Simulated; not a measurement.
According to PBE in a plane-wave PAW code, Pd in the fcc (Cu type) structure (Fm-3m) relaxes to a = 3.943 Å. Pd has 12 nearest neighbours from 2.79 Å (cuboctahedral).

Electronic character: metallic (no gap). The magnetic state found is ferromagnetic. The net moment is 0.19 μB per atom.

An equation-of-state fit gives a bulk modulus of 166 GPa.

Measured, for comparison: a (Å) 3.876 [static lattice; 0 K; as given in Daniel Mejia-Rodriguez, S. B. Trickey, Physical review. B. (2018), arXiv:1807.09216] against 3.943; B₀ (GPa) 195 [static lattice; 0 K; as given in Vázquez-Parga, Fernández-Martínez, Viñes, J. Chem. Theory Comput. (2023), doi:10.1021/acs.jctc.3c00612] against 166. The calculation is for a static lattice.

The cell was relaxed with PBE under the symmetry of its start. Magnetic state: ferromagnetic, the only order run, not a proven ground state. The cell computed holds one magnetic atom, so no antiferromagnetic order was within reach. Scalar-relativistic: spin–orbit coupling is off unless named, which matters more the heavier the elements.

Potentials: the earlier of the program's two PAW sets.
